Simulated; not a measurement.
# SiH₄O (singlet): PBE0, B3LYP, CAM-B3LYP over a scan of the scale of all distances, cc-pVDZ, part 2 of 3

Gaussian basis; cc-pVDZ, all electrons in the functionals. The steps go on from the part before.

## Step 9: PBE0, 2.426

in.yaml reads:

```yaml
crystal:
  periodic: [false, false, false]
  atoms:
    - {symbol: Si, position_ang: [0.000000, -0.060204, 1.358577]}
    - {symbol: O, position_ang: [0.000000, 0.234392, -2.628416]}
    - {symbol: H, position_ang: [2.919846, -1.810413, 2.566133]}
    - {symbol: H, position_ang: [0.000000, 3.311769, 2.595718]}
    - {symbol: H, position_ang: [-2.919846, -1.810413, 2.566133]}
    - {symbol: H, position_ang: [0.000000, -1.733998, -3.861918]}
basis:
  gaussian: {orbitals: cc-pVDZ}
magnetization: {spin_polarized: true, initial_magnetization: 0}
hamiltonian: {xc: {name: PBE0}}
output: {forces: true, orbitals: {seedname: orbitals}}
```

The run is started by

```
> dft run in.yaml --threads 1 --pin off --events-out ev --progress --plain --max-ram 2393MiB
```

Log:

```text
Functional definition: PBE0
  name "PBE0"
  cite "Adamo & Barone, J. Chem. Phys. 110, 6158 (1999) doi:10.1063/1.478522"
  cite "Perdew, Burke & Ernzerhof, Phys. Rev. Lett. 77, 3865 (1996) doi:10.1103/PhysRevLett.77.3865"
  parent pbe
  parameter a = 0.25
  parameter kappa = 0.804
  parameter beta = 0.06672455060314922
  exchange = (1 - a)*pbe_x(kappa = kappa, mu = beta*pi^2/3) + a*exact_x
  correlation = pbe_c(beta = beta)
495 factors; integrals over basis functions are off by at most 8.9e-4 eV
mean field evaluation 1: about -9933.6298 eV, gradient 5.8e1 eV
mean field evaluation 2: about -9549.8464 eV, gradient 8.1e1 eV
mean field evaluation 4: about -9864.6828 eV, gradient 1.0e2 eV
mean field evaluation 8: about -9956.7828 eV, gradient 2.0e1 eV
mean field evaluation 16: about -9960.3704 eV, gradient 2.8e0 eV
mean field evaluation 32: about -9966.3290 eV, gradient 2.4e-2 eV
mean field evaluation 64: about -9966.3292 eV, gradient 2.5e-2 eV
mean field evaluation 96: about -9959.9485 eV, gradient 1.8e1 eV
mean field evaluation 128: about -9966.2536 eV, gradient 1.0e0 eV
mean field evaluation 160: about -9965.7029 eV, gradient 1.8e-1 eV
mean field evaluation 192: about -9965.8490 eV, gradient 2.3e-5 eV
mean field evaluation 224: about -9965.8698 eV, gradient 2.3e-1 eV
mean field evaluation 256: about -9966.0254 eV, gradient 4.7e-1 eV
mean field evaluation 288: about -9965.5732 eV, gradient 4.4e-1 eV
mean field evaluation 320: about -9965.2114 eV, gradient 4.8e0 eV
mean field evaluation 352: about -9966.3224 eV, gradient 4.0e-1 eV
mean field evaluation 384: about -9966.2654 eV, gradient 1.9e-1 eV
mean field evaluation 416: about -9966.3041 eV, gradient 3.0e-1 eV
mean field -9966.32963494 eV, -366.2558586633 hartree, gradient 1.9e-8 eV, S^2 3.778371; 21 other end points of the search recorded, 0 dependent functions left out
the calculation of the forces begins
reference -9966.32968526 eV, -366.2558605122 hartree; 13, 13 occupied and 39, 39 virtual orbitals, 495 factors
Total energy: -9966.32968526 eV, -366.2558605122 hartree
Atom 0 at     0.000000    -0.060204     1.358577 Å, force     0.000000    -0.002419     0.055820 eV/Å
Atom 1 at     0.000000     0.234392    -2.628416 Å, force    -0.000000    -0.413302    -0.182291 eV/Å
Atom 2 at     2.919846    -1.810413     2.566133 Å, force    -0.100663     0.060342    -0.049823 eV/Å
Atom 3 at     0.000000     3.311769     2.595718 Å, force     0.000000    -0.121106    -0.053701 eV/Å
Atom 4 at    -2.919846    -1.810413     2.566133 Å, force     0.100663     0.060342    -0.049823 eV/Å
Atom 5 at     0.000000    -1.733998    -3.861918 Å, force     0.000000     0.416144     0.279819 eV/Å
Dipole moment:     0.000000    -0.086116    -0.135604 e Å
```

Run time: 54 s. Hardware: 1 thread of Arm Neoverse V1, shared host.

From the report: ⟨S²⟩ of the determinant 3.778 (pure singlet: 0.00). The determinant is far from a pure spin state, so its energy mixes those of several spin states (harmless only where they are near-degenerate, as at dissociation).

From 1.000: +1772.3 kJ/mol.

## Step 10: B3LYP, 0.878

in.yaml reads:

```yaml
crystal:
  periodic: [false, false, false]
  atoms:
    - {symbol: Si, position_ang: [0.000000, -0.021789, 0.491686]}
    - {symbol: O, position_ang: [0.000000, 0.084830, -0.951257]}
    - {symbol: H, position_ang: [1.056729, -0.655211, 0.928716]}
    - {symbol: H, position_ang: [0.000000, 1.198571, 0.939423]}
    - {symbol: H, position_ang: [-1.056729, -0.655211, 0.928716]}
    - {symbol: H, position_ang: [0.000000, -0.627556, -1.397677]}
basis:
  gaussian: {orbitals: cc-pVDZ}
hamiltonian: {xc: {name: B3LYP}}
```

Launched as before.

Log, shortened:

```text
Functional definition: B3LYP
  name "B3LYP"
  cite "Stephens, Devlin, Chabalowski & Frisch, J. Phys. Chem. 98, 11623 (1994) doi:10.1021/j100096a001"
  cite "Becke, Phys. Rev. A 38, 3098 (1988) doi:10.1103/PhysRevA.38.3098"
  cite "Lee, Yang & Parr, Phys. Rev. B 37, 785 (1988) doi:10.1103/PhysRevB.37.785"
  cite "Vosko, Wilk & Nusair, Can. J. Phys. 58, 1200 (1980) doi:10.1139/p80-159"
[...]
480 factors; integrals over basis functions are off by at most 1.2e-3 eV
[...]
mean field -9987.79733521 eV, -367.0447820966 hartree, gradient 6.5e-5 eV, S^2 0.000000; 0 other end points of the search recorded, 0 dependent functions left out
reference -9987.79753746 eV, -367.0447895295 hartree; 13, 13 occupied and 39, 39 virtual orbitals, 480 factors
Total energy: -9987.79753746 eV, -367.0447895295 hartree
```

Wall time 0.87 s (1 thread of Arm Neoverse V1, shared host).

## Step 11: B3LYP, 1.000

in.yaml reads:

```yaml
crystal:
  periodic: [false, false, false]
  atoms:
    - {symbol: Si, position_ang: [0.000000, -0.024816, 0.560007]}
    - {symbol: O, position_ang: [0.000000, 0.096617, -1.083436]}
    - {symbol: H, position_ang: [1.203564, -0.746254, 1.057763]}
    - {symbol: H, position_ang: [0.000000, 1.365115, 1.069958]}
    - {symbol: H, position_ang: [-1.203564, -0.746254, 1.057763]}
    - {symbol: H, position_ang: [0.000000, -0.714756, -1.591887]}
basis:
  gaussian: {orbitals: cc-pVDZ}
hamiltonian: {xc: {name: B3LYP}}
```

Same command.

Log, shortened:

```text
Functional definition: B3LYP
  name "B3LYP"
  cite "Stephens, Devlin, Chabalowski & Frisch, J. Phys. Chem. 98, 11623 (1994) doi:10.1021/j100096a001"
  cite "Becke, Phys. Rev. A 38, 3098 (1988) doi:10.1103/PhysRevA.38.3098"
  cite "Lee, Yang & Parr, Phys. Rev. B 37, 785 (1988) doi:10.1103/PhysRevB.37.785"
  cite "Vosko, Wilk & Nusair, Can. J. Phys. 58, 1200 (1980) doi:10.1139/p80-159"
[...]
482 factors; integrals over basis functions are off by at most 1.4e-3 eV
[...]
mean field -9990.98311229 eV, -367.1618572450 hartree, gradient 7.4e-5 eV, S^2 0.000000; 0 other end points of the search recorded, 0 dependent functions left out
reference -9990.98332140 eV, -367.1618649298 hartree; 13, 13 occupied and 39, 39 virtual orbitals, 482 factors
Total energy: -9990.98332140 eV, -367.1618649298 hartree
```

Run time: 0.84 s. Hardware: 1 thread of Arm Neoverse V1, shared host.

## Step 12: B3LYP, 1.113

in.yaml reads:

```yaml
crystal:
  periodic: [false, false, false]
  atoms:
    - {symbol: Si, position_ang: [0.000000, -0.027620, 0.623288]}
    - {symbol: O, position_ang: [0.000000, 0.107535, -1.205864]}
    - {symbol: H, position_ang: [1.339567, -0.830581, 1.177290]}
    - {symbol: H, position_ang: [0.000000, 1.519373, 1.190863]}
    - {symbol: H, position_ang: [-1.339567, -0.830581, 1.177290]}
    - {symbol: H, position_ang: [0.000000, -0.795524, -1.771770]}
basis:
  gaussian: {orbitals: cc-pVDZ}
hamiltonian: {xc: {name: B3LYP}}
```

The command is unchanged.

Log, shortened:

```text
Functional definition: B3LYP
  name "B3LYP"
  cite "Stephens, Devlin, Chabalowski & Frisch, J. Phys. Chem. 98, 11623 (1994) doi:10.1021/j100096a001"
  cite "Becke, Phys. Rev. A 38, 3098 (1988) doi:10.1103/PhysRevA.38.3098"
  cite "Lee, Yang & Parr, Phys. Rev. B 37, 785 (1988) doi:10.1103/PhysRevB.37.785"
  cite "Vosko, Wilk & Nusair, Can. J. Phys. 58, 1200 (1980) doi:10.1139/p80-159"
[...]
485 factors; integrals over basis functions are off by at most 1.6e-3 eV
[...]
mean field -9990.01555037 eV, -367.1263000002 hartree, gradient 2.4e-5 eV, S^2 0.000000; 0 other end points of the search recorded, 0 dependent functions left out
reference -9990.01577424 eV, -367.1263082276 hartree; 13, 13 occupied and 39, 39 virtual orbitals, 485 factors
Total energy: -9990.01577424 eV, -367.1263082276 hartree
```

Wall time 0.84 s (1 thread of Arm Neoverse V1, shared host).

From 1.000: +93.4 kJ/mol.

## Step 13: B3LYP, 1.286

in.yaml reads:

```yaml
crystal:
  periodic: [false, false, false]
  atoms:
    - {symbol: Si, position_ang: [0.000000, -0.031914, 0.720169]}
    - {symbol: O, position_ang: [0.000000, 0.124249, -1.393299]}
    - {symbol: H, position_ang: [1.547783, -0.959683, 1.360283]}
    - {symbol: H, position_ang: [0.000000, 1.755538, 1.375966]}
    - {symbol: H, position_ang: [-1.547783, -0.959683, 1.360283]}
    - {symbol: H, position_ang: [0.000000, -0.919176, -2.047167]}
basis:
  gaussian: {orbitals: cc-pVDZ}
hamiltonian: {xc: {name: B3LYP}}
```

The command is unchanged.

Log, shortened:

```text
Functional definition: B3LYP
  name "B3LYP"
  cite "Stephens, Devlin, Chabalowski & Frisch, J. Phys. Chem. 98, 11623 (1994) doi:10.1021/j100096a001"
  cite "Becke, Phys. Rev. A 38, 3098 (1988) doi:10.1103/PhysRevA.38.3098"
  cite "Lee, Yang & Parr, Phys. Rev. B 37, 785 (1988) doi:10.1103/PhysRevB.37.785"
  cite "Vosko, Wilk & Nusair, Can. J. Phys. 58, 1200 (1980) doi:10.1139/p80-159"
[...]
491 factors; integrals over basis functions are off by at most 1.3e-3 eV
[...]
mean field -9985.93041496 eV, -366.9761740432 hartree, gradient 3.8e-5 eV, S^2 0.000000; 0 other end points of the search recorded, 0 dependent functions left out
reference -9985.93065891 eV, -366.9761830079 hartree; 13, 13 occupied and 39, 39 virtual orbitals, 491 factors
Total energy: -9985.93065891 eV, -366.9761830079 hartree
```

It took 0.93 s on 1 thread of Arm Neoverse V1, shared host.

From 1.000: +487.5 kJ/mol.

## Step 14: B3LYP, 1.509

in.yaml reads:

```yaml
crystal:
  periodic: [false, false, false]
  atoms:
    - {symbol: Si, position_ang: [0.000000, -0.037448, 0.845051]}
    - {symbol: O, position_ang: [0.000000, 0.145795, -1.634905]}
    - {symbol: H, position_ang: [1.816178, -1.126098, 1.596164]}
    - {symbol: H, position_ang: [0.000000, 2.059958, 1.614567]}
    - {symbol: H, position_ang: [-1.816178, -1.126098, 1.596164]}
    - {symbol: H, position_ang: [0.000000, -1.078567, -2.402158]}
basis:
  gaussian: {orbitals: cc-pVDZ}
magnetization: {spin_polarized: true, initial_magnetization: 0}
hamiltonian: {xc: {name: B3LYP}}
```

The command is unchanged.

Log, shortened:

```text
Functional definition: B3LYP
  name "B3LYP"
  cite "Stephens, Devlin, Chabalowski & Frisch, J. Phys. Chem. 98, 11623 (1994) doi:10.1021/j100096a001"
  cite "Becke, Phys. Rev. A 38, 3098 (1988) doi:10.1103/PhysRevA.38.3098"
  cite "Lee, Yang & Parr, Phys. Rev. B 37, 785 (1988) doi:10.1103/PhysRevB.37.785"
  cite "Vosko, Wilk & Nusair, Can. J. Phys. 58, 1200 (1980) doi:10.1139/p80-159"
[...]
486 factors; integrals over basis functions are off by at most 1.6e-3 eV
[...]
mean field -9980.17636524 eV, -366.7647166161 hartree, gradient 1.1e-5 eV, S^2 0.196888; 6 other end points of the search recorded, 0 dependent functions left out
reference -9980.17663072 eV, -366.7647263723 hartree; 13, 13 occupied and 39, 39 virtual orbitals, 486 factors
Total energy: -9980.17663072 eV, -366.7647263723 hartree
```

Wall time 6 s (1 thread of Arm Neoverse V1, shared host).

From the report: ⟨S²⟩ of the determinant 0.197 (pure singlet: 0.00).

From 1.000: +1042.7 kJ/mol.

## Step 15: B3LYP, 1.742

in.yaml reads:

```yaml
crystal:
  periodic: [false, false, false]
  atoms:
    - {symbol: Si, position_ang: [0.000000, -0.043230, 0.975532]}
    - {symbol: O, position_ang: [0.000000, 0.168307, -1.887346]}
    - {symbol: H, position_ang: [2.096608, -1.299975, 1.842623]}
    - {symbol: H, position_ang: [0.000000, 2.378030, 1.863867]}
    - {symbol: H, position_ang: [-2.096608, -1.299975, 1.842623]}
    - {symbol: H, position_ang: [0.000000, -1.245105, -2.773067]}
basis:
  gaussian: {orbitals: cc-pVDZ}
magnetization: {spin_polarized: true, initial_magnetization: 0}
hamiltonian: {xc: {name: B3LYP}}
```

Launched as before.

Log, shortened:

```text
Functional definition: B3LYP
  name "B3LYP"
  cite "Stephens, Devlin, Chabalowski & Frisch, J. Phys. Chem. 98, 11623 (1994) doi:10.1021/j100096a001"
  cite "Becke, Phys. Rev. A 38, 3098 (1988) doi:10.1103/PhysRevA.38.3098"
  cite "Lee, Yang & Parr, Phys. Rev. B 37, 785 (1988) doi:10.1103/PhysRevB.37.785"
  cite "Vosko, Wilk & Nusair, Can. J. Phys. 58, 1200 (1980) doi:10.1139/p80-159"
[...]
492 factors; integrals over basis functions are off by at most 1.1e-3 eV
[...]
mean field -9976.10871754 eV, -366.6152333201 hartree, gradient 2.7e-6 eV, S^2 1.518045; 19 other end points of the search recorded, 0 dependent functions left out
reference -9976.10901603 eV, -366.6152442897 hartree; 13, 13 occupied and 39, 39 virtual orbitals, 492 factors
Total energy: -9976.10901603 eV, -366.6152442897 hartree
```

Wall time 24 s (1 thread of Arm Neoverse V1, shared host).

From the report: ⟨S²⟩ of the determinant 1.518 (pure singlet: 0.00). The determinant is far from a pure spin state, so its energy mixes those of several spin states (harmless only where they are near-degenerate, as at dissociation).

From 1.000: +1435.2 kJ/mol.

## Step 16: B3LYP, 1.978

in.yaml reads:

```yaml
crystal:
  periodic: [false, false, false]
  atoms:
    - {symbol: Si, position_ang: [0.000000, -0.049086, 1.107694]}
    - {symbol: O, position_ang: [0.000000, 0.191108, -2.143036]}
    - {symbol: H, position_ang: [2.380650, -1.476091, 2.092255]}
    - {symbol: H, position_ang: [0.000000, 2.700197, 2.116377]}
    - {symbol: H, position_ang: [-2.380650, -1.476091, 2.092255]}
    - {symbol: H, position_ang: [0.000000, -1.413788, -3.148753]}
basis:
  gaussian: {orbitals: cc-pVDZ}
magnetization: {spin_polarized: true, initial_magnetization: 0}
hamiltonian: {xc: {name: B3LYP}}
```

The command is unchanged.

Log, shortened:

```text
Functional definition: B3LYP
  name "B3LYP"
  cite "Stephens, Devlin, Chabalowski & Frisch, J. Phys. Chem. 98, 11623 (1994) doi:10.1021/j100096a001"
  cite "Becke, Phys. Rev. A 38, 3098 (1988) doi:10.1103/PhysRevA.38.3098"
  cite "Lee, Yang & Parr, Phys. Rev. B 37, 785 (1988) doi:10.1103/PhysRevB.37.785"
  cite "Vosko, Wilk & Nusair, Can. J. Phys. 58, 1200 (1980) doi:10.1139/p80-159"
[...]
491 factors; integrals over basis functions are off by at most 1.3e-3 eV
[...]
mean field -9974.10350245 eV, -366.5415430249 hartree, gradient 6.2e-6 eV, S^2 2.580507; 16 other end points of the search recorded, 0 dependent functions left out
reference -9974.10384335 eV, -366.5415555528 hartree; 13, 13 occupied and 39, 39 virtual orbitals, 491 factors
Total energy: -9974.10384335 eV, -366.5415555528 hartree
```

Run time: 26 s. Hardware: 1 thread of Arm Neoverse V1, shared host.

From the report: ⟨S²⟩ of the determinant 2.581 (pure singlet: 0.00). The determinant is far from a pure spin state, so its energy mixes those of several spin states (harmless only where they are near-degenerate, as at dissociation).

From 1.000: +1628.6 kJ/mol.

## Step 17: B3LYP, 2.426

in.yaml reads:

```yaml
crystal:
  periodic: [false, false, false]
  atoms:
    - {symbol: Si, position_ang: [0.000000, -0.060204, 1.358577]}
    - {symbol: O, position_ang: [0.000000, 0.234392, -2.628416]}
    - {symbol: H, position_ang: [2.919846, -1.810413, 2.566133]}
    - {symbol: H, position_ang: [0.000000, 3.311769, 2.595718]}
    - {symbol: H, position_ang: [-2.919846, -1.810413, 2.566133]}
    - {symbol: H, position_ang: [0.000000, -1.733998, -3.861918]}
basis:
  gaussian: {orbitals: cc-pVDZ}
magnetization: {spin_polarized: true, initial_magnetization: 0}
hamiltonian: {xc: {name: B3LYP}}
```

Launched as before.

Log, shortened:

```text
Functional definition: B3LYP
  name "B3LYP"
  cite "Stephens, Devlin, Chabalowski & Frisch, J. Phys. Chem. 98, 11623 (1994) doi:10.1021/j100096a001"
  cite "Becke, Phys. Rev. A 38, 3098 (1988) doi:10.1103/PhysRevA.38.3098"
  cite "Lee, Yang & Parr, Phys. Rev. B 37, 785 (1988) doi:10.1103/PhysRevB.37.785"
  cite "Vosko, Wilk & Nusair, Can. J. Phys. 58, 1200 (1980) doi:10.1139/p80-159"
[...]
495 factors; integrals over basis functions are off by at most 8.9e-4 eV
[...]
mean field -9972.54180118 eV, -366.4841515616 hartree, gradient 5.3e-6 eV, S^2 3.612268; 22 other end points of the search recorded, 0 dependent functions left out
reference -9972.54221572 eV, -366.4841667958 hartree; 13, 13 occupied and 39, 39 virtual orbitals, 495 factors
Total energy: -9972.54221572 eV, -366.4841667958 hartree
```

Wall time 55 s (1 thread of Arm Neoverse V1, shared host).

From the report: ⟨S²⟩ of the determinant 3.612 (pure singlet: 0.00). The determinant is far from a pure spin state, so its energy mixes those of several spin states (harmless only where they are near-degenerate, as at dissociation).

From 1.000: +1779.3 kJ/mol.

## Step 18: CAM-B3LYP, 0.878

in.yaml reads:

```yaml
crystal:
  periodic: [false, false, false]
  atoms:
    - {symbol: Si, position_ang: [0.000000, -0.021789, 0.491686]}
    - {symbol: O, position_ang: [0.000000, 0.084830, -0.951257]}
    - {symbol: H, position_ang: [1.056729, -0.655211, 0.928716]}
    - {symbol: H, position_ang: [0.000000, 1.198571, 0.939423]}
    - {symbol: H, position_ang: [-1.056729, -0.655211, 0.928716]}
    - {symbol: H, position_ang: [0.000000, -0.627556, -1.397677]}
basis:
  gaussian: {orbitals: cc-pVDZ}
hamiltonian: {xc: {name: CAM-B3LYP}}
```

Same command.

Log, shortened:

```text
Functional definition: CAM-B3LYP
  name "CAM-B3LYP"
  cite "Yanai, Tew & Handy, Chem. Phys. Lett. 393, 51 (2004) doi:10.1016/j.cplett.2004.06.011"
  cite "Iikura, Tsuneda, Yanai & Hirao, J. Chem. Phys. 115, 3540 (2001) doi:10.1063/1.1383587"
  cite "Becke, Phys. Rev. A 38, 3098 (1988) doi:10.1103/PhysRevA.38.3098"
  cite "Lee, Yang & Parr, Phys. Rev. B 37, 785 (1988) doi:10.1103/PhysRevB.37.785"
[...]
480 factors; integrals over basis functions are off by at most 1.2e-3 eV
180 factors; integrals over basis functions are off by at most 9.5e-6 eV
[...]
mean field -9986.62218636 eV, -367.0015961731 hartree, gradient 2.6e-5 eV, S^2 0.000000; 0 other end points of the search recorded, 0 dependent functions left out
reference -9986.62228537 eV, -367.0015998115 hartree; 13, 13 occupied and 39, 39 virtual orbitals, 480 factors
Total energy: -9986.62228537 eV, -367.0015998115 hartree
```

It took 1.1 s on 1 thread of Arm Neoverse V1, shared host.

(Part 2 of 3 ends here.)
